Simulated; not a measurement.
# AlBH2 (triplet): correlated methods under varied settings at distance B1–Al2 = 4.176 Å

What do other methods and options give for AlBH2 (triplet) at this geometry, and how long do they take?

The runs use an electronic-structure code, Gaussian basis; the settings change from run to run.

16 further runs of the same task are left out: 10 that didn't finish, 6 set aside as unsound or not needed.

### 1 The geometry

The geometry derives from a PBE0/def2-TZVP stationary point (not a proven minimum). One bond is set to the value named and the two fragments are kept rigid.

4 atoms, charge 0, spin multiplicity 3.

Atoms are counted from 1 here; the program's logs count them from 0.

Bond lengths: B1–H3 1.183 Å, Al2–H4 1.571 Å.

### 2 CASSCF(2,8)/6-31G

File in.yaml:

```yaml
crystal:
  periodic: [false, false, false]
  atoms:
    - {symbol: B, position_ang: [0.000000, 0.000000, 2.184922]}
    - {symbol: Al, position_ang: [0.000000, 0.000000, -1.991078]}
    - {symbol: H, position_ang: [0.000000, 0.000000, 3.368010]}
    - {symbol: H, position_ang: [0.000000, 0.000000, -3.561856]}
basis:
  gaussian: {orbitals: 6-31G}
magnetization: {spin_polarized: false, initial_magnetization: 2}
correlation: {active_space: {window: {electrons: 2, orbitals: 8}}}
accuracy: high
scf: {lower_state_search: full}
```

Command:

```bash
> dft run in.yaml --threads 1 --pin off --events-out ev --progress --plain --max-ram 2393MiB
```

The program printed:

```text
Functional definition: HF
  name "HF"
  cite "Fock, Z. Phys. 61, 126 (1930) doi:10.1007/BF01340294"
  parent pbe
  exchange = exact_x
  correlation = 0
552 factors; integrals over basis functions are off by at most 2.9e-9 eV
mean field evaluation 1: about -7276.0677 eV, gradient 9.4e0 eV
mean field evaluation 2: about -7276.0684 eV, gradient 9.3e0 eV
mean field evaluation 4: about -7277.7148 eV, gradient 3.8e0 eV
mean field evaluation 8: about -7278.9107 eV, gradient 1.5e-1 eV
mean field evaluation 16: about -7278.9111 eV, gradient 1.3e-8 eV
mean field evaluation 32: about -7279.6902 eV, gradient 3.3e-5 eV
mean field evaluation 64: about -7278.9111 eV, gradient 3.4e-4 eV
mean field evaluation 96: about -7276.0672 eV, gradient 9.4e0 eV
mean field evaluation 128: about -7278.9111 eV, gradient 1.2e-5 eV
mean field evaluation 160: about -7278.8083 eV, gradient 7.7e0 eV
mean field -7279.69015710 eV, -267.5236789221 hartree, gradient 9.4e-9 eV, S^2 2.000000; 10 other end points of the search recorded, 0 dependent functions left out
reference -7279.69015710 eV, -267.5236789221 hartree; 11, 9 occupied and 15, 17 virtual orbitals, 552 factors
state -7279.75066297 eV, -267.5259024721 hartree
Total energy: -7279.75066297 eV, -267.5259024721 hartree
```

Wall time 4.5 s (1 thread of Arm Neoverse V2, shared host).

From the report: 64 determinants; active occupations 1.00, 1.00, 0.00, 0.00, 0.00, 0.00, 0.00, 0.00.

### 3 NEVPT4(SD)(8,5)/6-31G

Edit in.yaml of step 2 so:

```diff
@@ -10,3 +10,4 @@
 magnetization: {spin_polarized: false, initial_magnetization: 2}
-correlation: {active_space: {window: {electrons: 2, orbitals: 8}}}
+hamiltonian: {pseudopotentials: {relativity: none}}
+correlation: {method: fic_nevpt4_sd, electrons: outside_noble_gas, active_space: {window: {electrons: 8, orbitals: 5}, states: [{multiplicity: 3, weights: [0.5, 1, 1]}]}}
 accuracy: high
```

Launched as before.

The program printed:

```text
Functional definition: HF
  name "HF"
  cite "Fock, Z. Phys. 61, 126 (1930) doi:10.1007/BF01340294"
  parent pbe
  exchange = exact_x
  correlation = 0
552 factors; integrals over basis functions are off by at most 2.9e-9 eV
mean field evaluation 1: about -7276.0677 eV, gradient 9.4e0 eV
mean field evaluation 2: about -7276.0684 eV, gradient 9.3e0 eV
mean field evaluation 4: about -7277.7148 eV, gradient 3.8e0 eV
mean field evaluation 8: about -7278.9107 eV, gradient 1.5e-1 eV
mean field evaluation 16: about -7278.9111 eV, gradient 1.3e-8 eV
mean field evaluation 32: about -7279.6902 eV, gradient 3.3e-5 eV
mean field evaluation 64: about -7278.9111 eV, gradient 3.4e-4 eV
mean field evaluation 96: about -7276.0672 eV, gradient 9.4e0 eV
mean field evaluation 128: about -7278.9111 eV, gradient 1.2e-5 eV
mean field evaluation 160: about -7278.8083 eV, gradient 7.7e0 eV
mean field -7279.69015710 eV, -267.5236789221 hartree, gradient 9.4e-9 eV, S^2 2.000000; 10 other end points of the search recorded, 0 dependent functions left out
reference -7279.69015710 eV, -267.5236789221 hartree; 11, 9 occupied and 15, 17 virtual orbitals, 552 factors
state -7277.14458644 eV, -267.4301309261 hartree
state -7275.90513776 eV, -267.3845820270 hartree
state -7274.39185281 eV, -267.3289698308 hartree
state -7277.14458644 eV, -267.4301309261 hartree; corrected -7282.00802212 eV, -267.6088588908 hartree
state -7275.90513776 eV, -267.3845820270 hartree; corrected -7283.76187510 eV, -267.6733117989 hartree
state -7274.39185281 eV, -267.3289698308 hartree; corrected -7279.79267175 eV, -267.5274462662 hartree
state -7278.54553309 eV, -267.4816147658 hartree
state -7273.75129753 eV, -267.3054298585 hartree
state -7272.24394899 eV, -267.2500358214 hartree
state -7278.54553309 eV, -267.4816147658 hartree; corrected -7280.99358245 eV, -267.5715789204 hartree
state -7273.75129753 eV, -267.3054298585 hartree; corrected -7273.72305599 eV, -267.3043920010 hartree
state -7272.24394899 eV, -267.2500358214 hartree; corrected -7275.92118346 eV, -267.3851716956 hartree
state -7277.14458644 eV, -267.4301309261 hartree; corrected -7282.00802212 eV, -267.6088588908 hartree
state -7275.90513776 eV, -267.3845820270 hartree; corrected -7283.76187510 eV, -267.6733117989 hartree
state -7274.39185281 eV, -267.3289698308 hartree; corrected -7279.79267175 eV, -267.5274462662 hartree
WARN: the results are in doubt because a perturber of the state at -7275.90513776 eV, -267.3845820270 hartree has the amplitude 0.63; its orbitals belong in the active space
WARN: the results are in doubt because the series of the state at -7274.39185281 eV, -267.3289698308 hartree diverges, with the sixth order 2.18 times the fourth; more orbitals belong in the active space
Total energy: -7281.82342317 eV, -267.6020750042 hartree
In doubt: a perturber of the state at -7275.90513776 eV, -267.3845820270 hartree has the amplitude 0.63; its orbitals belong in the active space
In doubt: the series of the state at -7274.39185281 eV, -267.3289698308 hartree diverges, with the sixth order 2.18 times the fourth; more orbitals belong in the active space
```

Wall time 1.3 s (1 thread of Arm Neoverse V2, shared host).

Mind the lines of doubt at the end of the log.

### 4 CCSD on UHF/6-31G

File in.yaml:

```yaml
crystal:
  periodic: [false, false, false]
  atoms:
    - {symbol: B, position_ang: [0.000000, 0.000000, 2.184922]}
    - {symbol: Al, position_ang: [0.000000, 0.000000, -1.991078]}
    - {symbol: H, position_ang: [0.000000, 0.000000, 3.368010]}
    - {symbol: H, position_ang: [0.000000, 0.000000, -3.561856]}
basis:
  gaussian: {orbitals: 6-31G, fitting: {mean_field: def2-universal-jkfit}}
magnetization: {spin_polarized: true, initial_magnetization: 2}
correlation: {method: ccsd, electrons: all, diis_vectors: 12}
scf: {lower_state_search: off}
output: {forces: true}
```

Launched as before.

The program printed:

```text
Functional definition: HF
  name "HF"
  cite "Fock, Z. Phys. 61, 126 (1930) doi:10.1007/BF01340294"
  parent pbe
  exchange = exact_x
  correlation = 0
these checks for a lower state are left out or cut short: starts, cluster_reference, orbital_swaps, neighbouring_geometries, increment
239 factors; integrals over basis functions are off by at most 9.5e-2 eV
mean field evaluation 1: about -7276.7274 eV, gradient 6.7e0 eV
mean field evaluation 2: about -7277.9333 eV, gradient 4.4e0 eV
mean field evaluation 4: about -7279.5103 eV, gradient 2.0e0 eV
mean field evaluation 8: about -7279.6984 eV, gradient 1.4e-6 eV
mean field evaluation 16: about -7279.7003 eV, gradient 4.1e-2 eV
mean field evaluation 32: about -7279.7008 eV, gradient 2.2e-2 eV
mean field -7279.70124560 eV, -267.5240864172 hartree, gradient 1.3e-8 eV, S^2 2.078700; 3 other end points of the search recorded, 0 dependent functions left out
reference -7279.70124560 eV, -267.5240864172 hartree; 11, 9 occupied and 15, 17 virtual orbitals, 239 factors
second order -1.47634296 eV of doubles, -0.00000000 eV of singles
cycle   1  -1.90405593 eV  change   -4.3e-1 eV  update   7.2e-2
cycle   2  -2.18407215 eV  change   -2.8e-1 eV  update   4.0e-2
cycle   3  -2.20988554 eV  change   -2.6e-2 eV  update   2.1e-2
cycle   4  -2.23620256 eV  change   -2.6e-2 eV  update   1.3e-2
cycle   5  -2.24154864 eV  change   -5.3e-3 eV  update   6.3e-3
cycle   6  -2.24118315 eV  change    3.7e-4 eV  update   2.5e-3
cycle   7  -2.24252562 eV  change   -1.3e-3 eV  update   1.1e-3
cycle   8  -2.24265968 eV  change   -1.3e-4 eV  update   5.6e-4
cycle   9  -2.24227489 eV  change    3.8e-4 eV  update   3.6e-4
cycle  10  -2.24221576 eV  change    5.9e-5 eV  update   2.8e-4
cycle  11  -2.24244857 eV  change   -2.3e-4 eV  update   2.2e-4
cycle  12  -2.24236688 eV  change    8.2e-5 eV  update   1.4e-4
cycle  13  -2.24232194 eV  change    4.5e-5 eV  update   6.8e-5
cycle  14  -2.24238644 eV  change   -6.5e-5 eV  update   3.1e-5
cycle  15  -2.24237278 eV  change    1.4e-5 eV  update   1.7e-5
cycle  16  -2.24237743 eV  change   -4.6e-6 eV  update   9.9e-6
cycle  17  -2.24237039 eV  change    7.0e-6 eV  update   6.5e-6
cycle  18  -2.24236978 eV  change    6.1e-7 eV  update   4.1e-6
cycle  19  -2.24237258 eV  change   -2.8e-6 eV  update   2.6e-6
cycle  20  -2.24237252 eV  change    5.8e-8 eV  update   1.9e-6
cycle  21  -2.24237161 eV  change    9.2e-7 eV  update   1.2e-6
cycle  22  -2.24237160 eV  change    9.6e-9 eV  update   6.5e-7
cycle  23  -2.24237173 eV  change   -1.3e-7 eV  update   4.0e-7
cycle  24  -2.24237174 eV  change   -9.7e-9 eV  update   2.5e-7
cycle  25  -2.24237175 eV  change   -1.6e-8 eV  update   1.8e-7
cycle  26  -2.24237181 eV  change   -5.5e-8 eV  update   1.2e-7
cycle  27  -2.24237182 eV  change   -1.0e-8 eV  update   8.7e-8
cycle  28  -2.24237177 eV  change    4.9e-8 eV  update   6.3e-8
cycle  29  -2.24237172 eV  change    4.7e-8 eV  update   4.9e-8
cycle  30  -2.24237171 eV  change    1.4e-8 eV  update   3.4e-8
cycle  31  -2.24237172 eV  change   -1.2e-8 eV  update   2.4e-8
cycle  32  -2.24237173 eV  change   -9.1e-9 eV  update   1.9e-8
cycle  33  -2.24237174 eV  change   -9.3e-9 eV  update   1.6e-8
cycle  34  -2.24237174 eV  change   -4.1e-9 eV  update   1.4e-8
cycle  35  -2.24237174 eV  change    4.1e-9 eV  update   1.2e-8
cycle  36  -2.24237174 eV  change  -8.0e-10 eV  update   9.7e-9
cycle  37  -2.24237174 eV  change    1.2e-9 eV  update   1.3e-8
cycle  38  -2.24237174 eV  change   -1.2e-9 eV  update   9.0e-9
the calculation of the forces begins
the multipliers restart with 30 DIIS vectors
Total energy: -7281.94361734 eV, -267.6064920586 hartree
Atom 0 at     0.000000     0.000000     2.184922 Å, force    -0.000000     0.000011    -0.583656 eV/Å
Atom 1 at     0.000000     0.000000    -1.991078 Å, force     0.000000     0.000033     1.719294 eV/Å
Atom 2 at     0.000000     0.000000     3.368010 Å, force     0.000000    -0.000016     0.604475 eV/Å
Atom 3 at     0.000000     0.000000    -3.561856 Å, force    -0.000000    -0.000027    -1.740112 eV/Å
Dipole moment:    -0.000000     0.000027    -0.073307 e Å
Checks for a lower state left out: starts, cluster_reference, orbital_swaps, neighbouring_geometries, increment
```

Run time: 10 s. Hardware: 1 thread of Arm Neoverse V2, shared host.

From the report: ⟨S²⟩ of the determinant 2.079 (pure triplet: 2.00); correlation -2.2424 eV; T1 0.029; largest double amplitude 0.10.

### 5 The runs in one table

Where basis and cores are those of an earlier FCI/6-31G run (-7281.8625 eV), and the state is the same kind, the miss against it is given. † marks a result that the program doubts.

```csv
level,correlated,functions,energy (eV),from FCI (meV),time
"CASSCF(2,8)/6-31G",,26,-7279.7507,2111.8,4.5 s
"NEVPT4(SD)(8,5)/6-31G (mean of several states) †",outside noble gas,26,-7281.8234,,1.3 s
CCSD on UHF/6-31G,all,26,-7281.9436,,10 s
```

### 6 What came out

```
quantity                                                    value
    runs                                                        3
quickest  NEVPT4(SD)(8,5)/6-31G (mean of several states) †, 1.3 s
 slowest                                  CCSD on UHF/6-31G, 10 s
```

In words: Total energies in different bases, with other cores or another treatment of relativity can't be set against each other. CCSD on UHF/6-31G took 8 times as long as NEVPT4(SD)(8,5)/6-31G (mean of several states) †; the jobs differ in more than the method. Hartree-Fock, CASSCF and CASCI lack dynamic correlation by design.
